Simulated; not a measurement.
# AlF2 (doublet): PBE, BLYP, r2SCAN, PBE0 over a scan of the angle F2–Al1–F3, cc-pVDZ, part 2 of 3

Gaussian basis; cc-pVDZ, all electrons in the functionals.

### 15 BLYP, 138.4°

File in.yaml:

```yaml
crystal:
  periodic: [false, false, false]
  atoms:
    - {symbol: Al, position_ang: [0.000000, -0.341905, 0.000000]}
    - {symbol: F, position_ang: [0.000000, 0.242786, -1.539210]}
    - {symbol: F, position_ang: [0.000000, 0.242786, 1.539210]}
basis:
  gaussian: {orbitals: cc-pVDZ}
magnetization: {spin_polarized: true, initial_magnetization: 1}
hamiltonian: {xc: {name: BLYP}}
```

The run is started by

```bash
$ dft run in.yaml --threads 1 --pin off --events-out ev --progress --plain --max-ram 2393MiB
```

What it wrote, shortened:

```text
Functional definition: BLYP
  name "BLYP"
  cite "Becke, Phys. Rev. A 38, 3098 (1988) doi:10.1103/PhysRevA.38.3098"
  cite "Lee, Yang & Parr, Phys. Rev. B 37, 785 (1988) doi:10.1103/PhysRevB.37.785"
[...]
525 factors; their error is unknown
[...]
mean field -12032.82895590 eV, -442.1983079849 hartree, gradient 1.1e-5 eV, S^2 0.751013; 0 other end points of the search recorded, 0 dependent functions left out
reference -12032.82921806 eV, -442.1983176190 hartree; 16, 15 occupied and 30, 31 virtual orbitals, 525 factors
Total energy: -12032.82921806 eV, -442.1983176190 hartree
```

Wall time 1.5 s (1 thread of Arm Neoverse N1, shared host).

From the report: ⟨S²⟩ of the determinant 0.751 (pure doublet: 0.75).

From 119.7°: +2.3 kcal/mol.

### 16 BLYP, 157.0°

File in.yaml:

```yaml
crystal:
  periodic: [false, false, false]
  atoms:
    - {symbol: Al, position_ang: [0.000000, -0.191956, 0.000000]}
    - {symbol: F, position_ang: [0.000000, 0.136308, -1.613466]}
    - {symbol: F, position_ang: [0.000000, 0.136308, 1.613466]}
basis:
  gaussian: {orbitals: cc-pVDZ}
magnetization: {spin_polarized: true, initial_magnetization: 1}
hamiltonian: {xc: {name: BLYP}}
```

The command is unchanged.

What it wrote, shortened:

```text
Functional definition: BLYP
  name "BLYP"
  cite "Becke, Phys. Rev. A 38, 3098 (1988) doi:10.1103/PhysRevA.38.3098"
  cite "Lee, Yang & Parr, Phys. Rev. B 37, 785 (1988) doi:10.1103/PhysRevB.37.785"
[...]
525 factors; their error is unknown
[...]
mean field -12032.58649425 eV, -442.1893976834 hartree, gradient 9.5e-6 eV, S^2 0.751370; 0 other end points of the search recorded, 0 dependent functions left out
reference -12032.58676305 eV, -442.1894075619 hartree; 16, 15 occupied and 30, 31 virtual orbitals, 525 factors
Total energy: -12032.58676305 eV, -442.1894075619 hartree
```

Run time: 1.5 s. Hardware: 1 thread of Arm Neoverse N1, shared host.

From the report: ⟨S²⟩ of the determinant 0.751 (pure doublet: 0.75).

From 119.7°: +7.9 kcal/mol.

### 17 BLYP, 180.0°

File in.yaml:

```yaml
crystal:
  periodic: [false, false, false]
  atoms:
    - {symbol: Al, position_ang: [0.000000, 0.000000, 0.000000]}
    - {symbol: F, position_ang: [0.000000, 0.000000, -1.646521]}
    - {symbol: F, position_ang: [0.000000, 0.000000, 1.646521]}
basis:
  gaussian: {orbitals: cc-pVDZ}
magnetization: {spin_polarized: true, initial_magnetization: 1}
hamiltonian: {xc: {name: BLYP}}
```

Same command.

What it wrote, shortened:

```text
Functional definition: BLYP
  name "BLYP"
  cite "Becke, Phys. Rev. A 38, 3098 (1988) doi:10.1103/PhysRevA.38.3098"
  cite "Lee, Yang & Parr, Phys. Rev. B 37, 785 (1988) doi:10.1103/PhysRevB.37.785"
[...]
525 factors; their error is unknown
[...]
mean field -12032.39684712 eV, -442.1824282802 hartree, gradient 2.2e-5 eV, S^2 0.751893; 0 other end points of the search recorded, 0 dependent functions left out
reference -12032.39711620 eV, -442.1824381687 hartree; 16, 15 occupied and 30, 31 virtual orbitals, 525 factors
Total energy: -12032.39711620 eV, -442.1824381687 hartree
```

Run time: 1.5 s. Hardware: 1 thread of Arm Neoverse N1, shared host.

From the report: ⟨S²⟩ of the determinant 0.752 (pure doublet: 0.75).

From 119.7°: +12.3 kcal/mol.

### 18 r2SCAN, 68.2°

File in.yaml:

```yaml
crystal:
  periodic: [false, false, false]
  atoms:
    - {symbol: Al, position_ang: [0.000000, -0.797274, 0.000000]}
    - {symbol: F, position_ang: [0.000000, 0.566144, -0.923104]}
    - {symbol: F, position_ang: [0.000000, 0.566144, 0.923104]}
basis:
  gaussian: {orbitals: cc-pVDZ}
magnetization: {spin_polarized: true, initial_magnetization: 1}
hamiltonian: {xc: {name: r2SCAN}}
```

The command is unchanged.

What it wrote, shortened:

```text
Functional definition: r2SCAN
  name "r2SCAN"
  cite "Furness, Kaplan, Ning, Perdew & Sun, J. Phys. Chem. Lett. 11, 8208 (2020) doi:10.1021/acs.jpclett.0c02405"
  cite "Furness, Kaplan, Ning, Perdew & Sun, J. Phys. Chem. Lett. 11, 9248 (2020) doi:10.1021/acs.jpclett.0c03077"
  parent r2scan
[...]
525 factors; their error is unknown
[...]
mean field -12027.57633122 eV, -442.0052775884 hartree, gradient 3.3e-5 eV, S^2 0.752308; 3 other end points of the search recorded, 0 dependent functions left out
reference -12027.57634655 eV, -442.0052781516 hartree; 16, 15 occupied and 30, 31 virtual orbitals, 525 factors
Total energy: -12027.57634655 eV, -442.0052781516 hartree
```

Wall time 9 s (1 thread of Arm Neoverse N1, shared host).

From the report: ⟨S²⟩ of the determinant 0.752 (pure doublet: 0.75).

### 19 r2SCAN, 84.2°

File in.yaml:

```yaml
crystal:
  periodic: [false, false, false]
  atoms:
    - {symbol: Al, position_ang: [0.000000, -0.714390, 0.000000]}
    - {symbol: F, position_ang: [0.000000, 0.507289, -1.103871]}
    - {symbol: F, position_ang: [0.000000, 0.507289, 1.103871]}
basis:
  gaussian: {orbitals: cc-pVDZ}
magnetization: {spin_polarized: true, initial_magnetization: 1}
hamiltonian: {xc: {name: r2SCAN}}
output: {forces: true}
```

Same command.

What it wrote:

```text
Functional definition: r2SCAN
  name "r2SCAN"
  cite "Furness, Kaplan, Ning, Perdew & Sun, J. Phys. Chem. Lett. 11, 8208 (2020) doi:10.1021/acs.jpclett.0c02405"
  cite "Furness, Kaplan, Ning, Perdew & Sun, J. Phys. Chem. Lett. 11, 9248 (2020) doi:10.1021/acs.jpclett.0c03077"
  parent r2scan
  parameter k0 = 0.174
  parameter k1 = 0.065
  parameter a1 = 4.9479
  exchange = r2scan_x(k0 = k0, k1 = k1, a1 = a1)
  correlation = r2scan_c
525 factors; their error is unknown
mean field evaluation 1: about -12024.7499 eV, gradient 3.7e1 eV
mean field evaluation 2: about -11975.1906 eV, gradient 1.1e2 eV
mean field evaluation 4: about -12029.5089 eV, gradient 1.7e0 eV
mean field evaluation 8: about -12029.5282 eV, gradient 6.0e-2 eV
mean field evaluation 16: about -12029.4948 eV, gradient 1.3e-5 eV
mean field -12029.49483644 eV, -442.0757813547 hartree, gradient 1.3e-5 eV, S^2 0.751858; 0 other end points of the search recorded, 0 dependent functions left out
the calculation of the forces begins
reference -12029.49485184 eV, -442.0757819208 hartree; 16, 15 occupied and 30, 31 virtual orbitals, 525 factors
Total energy: -12029.49485184 eV, -442.0757819208 hartree
Atom 0 at     0.000000    -0.714390     0.000000 Å, force    -0.000000    -0.432132    -0.000000 eV/Å
Atom 1 at     0.000000     0.507289    -1.103871 Å, force    -0.000000     0.216066    -3.304402 eV/Å
Atom 2 at     0.000000     0.507289     1.103871 Å, force     0.000000     0.216066     3.304402 eV/Å
Dipole moment:    -0.000000    -0.814873    -0.000000 e Å
```

It took 5.5 s on 1 thread of Arm Neoverse N1, shared host.

From the report: ⟨S²⟩ of the determinant 0.752 (pure doublet: 0.75).

### 20 r2SCAN, 107.5°

File in.yaml:

```yaml
crystal:
  periodic: [false, false, false]
  atoms:
    - {symbol: Al, position_ang: [0.000000, -0.569325, 0.000000]}
    - {symbol: F, position_ang: [0.000000, 0.404278, -1.327828]}
    - {symbol: F, position_ang: [0.000000, 0.404278, 1.327828]}
basis:
  gaussian: {orbitals: cc-pVDZ}
magnetization: {spin_polarized: true, initial_magnetization: 1}
hamiltonian: {xc: {name: r2SCAN}}
```

The command is unchanged.

What it wrote, shortened:

```text
Functional definition: r2SCAN
  name "r2SCAN"
  cite "Furness, Kaplan, Ning, Perdew & Sun, J. Phys. Chem. Lett. 11, 8208 (2020) doi:10.1021/acs.jpclett.0c02405"
  cite "Furness, Kaplan, Ning, Perdew & Sun, J. Phys. Chem. Lett. 11, 9248 (2020) doi:10.1021/acs.jpclett.0c03077"
  parent r2scan
[...]
525 factors; their error is unknown
[...]
mean field -12030.29691556 eV, -442.1052572187 hartree, gradient 3.6e-5 eV, S^2 0.751757; 0 other end points of the search recorded, 0 dependent functions left out
reference -12030.29693120 eV, -442.1052577935 hartree; 16, 15 occupied and 30, 31 virtual orbitals, 525 factors
Total energy: -12030.29693120 eV, -442.1052577935 hartree
```

Wall time 4.6 s (1 thread of Arm Neoverse N1, shared host).

From the report: ⟨S²⟩ of the determinant 0.752 (pure doublet: 0.75).

### 21 r2SCAN, 118.4°

File in.yaml:

```yaml
crystal:
  periodic: [false, false, false]
  atoms:
    - {symbol: Al, position_ang: [0.000000, -0.493006, 0.000000]}
    - {symbol: F, position_ang: [0.000000, 0.350083, -1.414295]}
    - {symbol: F, position_ang: [0.000000, 0.350083, 1.414295]}
basis:
  gaussian: {orbitals: cc-pVDZ}
magnetization: {spin_polarized: true, initial_magnetization: 1}
hamiltonian: {xc: {name: r2SCAN}}
```

Same command.

What it wrote, shortened:

```text
Functional definition: r2SCAN
  name "r2SCAN"
  cite "Furness, Kaplan, Ning, Perdew & Sun, J. Phys. Chem. Lett. 11, 8208 (2020) doi:10.1021/acs.jpclett.0c02405"
  cite "Furness, Kaplan, Ning, Perdew & Sun, J. Phys. Chem. Lett. 11, 9248 (2020) doi:10.1021/acs.jpclett.0c03077"
  parent r2scan
[...]
525 factors; their error is unknown
[...]
mean field -12030.36696700 eV, -442.1078315617 hartree, gradient 9.0e-6 eV, S^2 0.751814; 0 other end points of the search recorded, 0 dependent functions left out
reference -12030.36698273 eV, -442.1078321395 hartree; 16, 15 occupied and 30, 31 virtual orbitals, 525 factors
Total energy: -12030.36698273 eV, -442.1078321395 hartree
```

It took 4.8 s on 1 thread of Arm Neoverse N1, shared host.

From the report: ⟨S²⟩ of the determinant 0.752 (pure doublet: 0.75).

### 22 r2SCAN, 119.7°

File in.yaml:

```yaml
crystal:
  periodic: [false, false, false]
  atoms:
    - {symbol: Al, position_ang: [0.000000, -0.483815, 0.000000]}
    - {symbol: F, position_ang: [0.000000, 0.343557, -1.423547]}
    - {symbol: F, position_ang: [0.000000, 0.343557, 1.423547]}
basis:
  gaussian: {orbitals: cc-pVDZ}
magnetization: {spin_polarized: true, initial_magnetization: 1}
hamiltonian: {xc: {name: r2SCAN}}
output: {forces: true}
```

Same command.

What it wrote:

```text
Functional definition: r2SCAN
  name "r2SCAN"
  cite "Furness, Kaplan, Ning, Perdew & Sun, J. Phys. Chem. Lett. 11, 8208 (2020) doi:10.1021/acs.jpclett.0c02405"
  cite "Furness, Kaplan, Ning, Perdew & Sun, J. Phys. Chem. Lett. 11, 9248 (2020) doi:10.1021/acs.jpclett.0c03077"
  parent r2scan
  parameter k0 = 0.174
  parameter k1 = 0.065
  parameter a1 = 4.9479
  exchange = r2scan_x(k0 = k0, k1 = k1, a1 = a1)
  correlation = r2scan_c
525 factors; their error is unknown
mean field evaluation 1: about -12026.2824 eV, gradient 3.5e1 eV
mean field evaluation 2: about -12005.8134 eV, gradient 8.5e1 eV
mean field evaluation 4: about -12030.3944 eV, gradient 6.5e-1 eV
mean field evaluation 8: about -12030.3672 eV, gradient 1.6e-3 eV
mean field -12030.36717753 eV, -442.1078392986 hartree, gradient 3.1e-5 eV, S^2 0.751826; 0 other end points of the search recorded, 0 dependent functions left out
the calculation of the forces begins
reference -12030.36719327 eV, -442.1078398770 hartree; 16, 15 occupied and 30, 31 virtual orbitals, 525 factors
Total energy: -12030.36719327 eV, -442.1078398770 hartree
Atom 0 at     0.000000    -0.483815     0.000000 Å, force     0.000000    -1.445202     0.000000 eV/Å
Atom 1 at     0.000000     0.343557    -1.423547 Å, force    -0.000000     0.722601    -1.214852 eV/Å
Atom 2 at     0.000000     0.343557     1.423547 Å, force    -0.000000     0.722601     1.214852 eV/Å
Dipole moment:    -0.000000    -0.369854    -0.000000 e Å
```

It took 5.5 s on 1 thread of Arm Neoverse N1, shared host.

From the report: ⟨S²⟩ of the determinant 0.752 (pure doublet: 0.75).

### 23 r2SCAN, 138.4°

File in.yaml:

```yaml
crystal:
  periodic: [false, false, false]
  atoms:
    - {symbol: Al, position_ang: [0.000000, -0.341905, 0.000000]}
    - {symbol: F, position_ang: [0.000000, 0.242786, -1.539210]}
    - {symbol: F, position_ang: [0.000000, 0.242786, 1.539210]}
basis:
  gaussian: {orbitals: cc-pVDZ}
magnetization: {spin_polarized: true, initial_magnetization: 1}
hamiltonian: {xc: {name: r2SCAN}}
```

Same command.

What it wrote, shortened:

```text
Functional definition: r2SCAN
  name "r2SCAN"
  cite "Furness, Kaplan, Ning, Perdew & Sun, J. Phys. Chem. Lett. 11, 8208 (2020) doi:10.1021/acs.jpclett.0c02405"
  cite "Furness, Kaplan, Ning, Perdew & Sun, J. Phys. Chem. Lett. 11, 9248 (2020) doi:10.1021/acs.jpclett.0c03077"
  parent r2scan
[...]
525 factors; their error is unknown
[...]
mean field -12030.22774820 eV, -442.1027153652 hartree, gradient 1.5e-5 eV, S^2 0.752194; 0 other end points of the search recorded, 0 dependent functions left out
reference -12030.22776411 eV, -442.1027159498 hartree; 16, 15 occupied and 30, 31 virtual orbitals, 525 factors
Total energy: -12030.22776411 eV, -442.1027159498 hartree
```

It took 4.4 s on 1 thread of Arm Neoverse N1, shared host.

From the report: ⟨S²⟩ of the determinant 0.752 (pure doublet: 0.75).

From 119.7°: +3.2 kcal/mol.

### 24 r2SCAN, 157.0°

File in.yaml:

```yaml
crystal:
  periodic: [false, false, false]
  atoms:
    - {symbol: Al, position_ang: [0.000000, -0.191956, 0.000000]}
    - {symbol: F, position_ang: [0.000000, 0.136308, -1.613466]}
    - {symbol: F, position_ang: [0.000000, 0.136308, 1.613466]}
basis:
  gaussian: {orbitals: cc-pVDZ}
magnetization: {spin_polarized: true, initial_magnetization: 1}
hamiltonian: {xc: {name: r2SCAN}}
```

The command is unchanged.

What it wrote, shortened:

```text
Functional definition: r2SCAN
  name "r2SCAN"
  cite "Furness, Kaplan, Ning, Perdew & Sun, J. Phys. Chem. Lett. 11, 8208 (2020) doi:10.1021/acs.jpclett.0c02405"
  cite "Furness, Kaplan, Ning, Perdew & Sun, J. Phys. Chem. Lett. 11, 9248 (2020) doi:10.1021/acs.jpclett.0c03077"
  parent r2scan
[...]
525 factors; their error is unknown
[...]
mean field -12029.92449123 eV, -442.0915708770 hartree, gradient 1.5e-5 eV, S^2 0.753278; 0 other end points of the search recorded, 0 dependent functions left out
reference -12029.92450679 eV, -442.0915714488 hartree; 16, 15 occupied and 30, 31 virtual orbitals, 525 factors
Total energy: -12029.92450679 eV, -442.0915714488 hartree
```

It took 4.7 s on 1 thread of Arm Neoverse N1, shared host.

From the report: ⟨S²⟩ of the determinant 0.753 (pure doublet: 0.75).

From 119.7°: +10.2 kcal/mol.

### 25 r2SCAN, 180.0°

File in.yaml:

```yaml
crystal:
  periodic: [false, false, false]
  atoms:
    - {symbol: Al, position_ang: [0.000000, 0.000000, 0.000000]}
    - {symbol: F, position_ang: [0.000000, 0.000000, -1.646521]}
    - {symbol: F, position_ang: [0.000000, 0.000000, 1.646521]}
basis:
  gaussian: {orbitals: cc-pVDZ}
magnetization: {spin_polarized: true, initial_magnetization: 1}
hamiltonian: {xc: {name: r2SCAN}}
```

Same command.

What it wrote, shortened:

```text
Functional definition: r2SCAN
  name "r2SCAN"
  cite "Furness, Kaplan, Ning, Perdew & Sun, J. Phys. Chem. Lett. 11, 8208 (2020) doi:10.1021/acs.jpclett.0c02405"
  cite "Furness, Kaplan, Ning, Perdew & Sun, J. Phys. Chem. Lett. 11, 9248 (2020) doi:10.1021/acs.jpclett.0c03077"
  parent r2scan
[...]
525 factors; their error is unknown
[...]
mean field -12029.68550952 eV, -442.0827884613 hartree, gradient 2.8e-5 eV, S^2 0.755422; 0 other end points of the search recorded, 0 dependent functions left out
reference -12029.68552461 eV, -442.0827890157 hartree; 16, 15 occupied and 30, 31 virtual orbitals, 525 factors
Total energy: -12029.68552461 eV, -442.0827890157 hartree
```

Run time: 4.3 s. Hardware: 1 thread of Arm Neoverse N1, shared host.

From the report: ⟨S²⟩ of the determinant 0.755 (pure doublet: 0.75).

From 119.7°: +15.7 kcal/mol.

### 26 PBE0, 68.2°

File in.yaml:

```yaml
crystal:
  periodic: [false, false, false]
  atoms:
    - {symbol: Al, position_ang: [0.000000, -0.797274, 0.000000]}
    - {symbol: F, position_ang: [0.000000, 0.566144, -0.923104]}
    - {symbol: F, position_ang: [0.000000, 0.566144, 0.923104]}
basis:
  gaussian: {orbitals: cc-pVDZ}
magnetization: {spin_polarized: true, initial_magnetization: 1}
hamiltonian: {xc: {name: PBE0}}
output: {orbitals: {seedname: orbitals}}
```

The command is unchanged.

What it wrote, shortened:

```text
Functional definition: PBE0
  name "PBE0"
  cite "Adamo & Barone, J. Chem. Phys. 110, 6158 (1999) doi:10.1063/1.478522"
  cite "Perdew, Burke & Ernzerhof, Phys. Rev. Lett. 77, 3865 (1996) doi:10.1103/PhysRevLett.77.3865"
  parent pbe
[...]
440 factors; integrals over basis functions are off by at most 4.3e-4 eV
[...]
mean field -12022.14579182 eV, -441.8057089462 hartree, gradient 6.1e-6 eV, S^2 0.751306; 1 other end points of the search recorded, 0 dependent functions left out
reference -12022.14581801 eV, -441.8057099086 hartree; 16, 15 occupied and 30, 31 virtual orbitals, 440 factors
Total energy: -12022.14581801 eV, -441.8057099086 hartree
```

It took 2.5 s on 1 thread of Arm Neoverse N1, shared host.

From the report: ⟨S²⟩ of the determinant 0.751 (pure doublet: 0.75).

(Continued in part 3 of 3.)
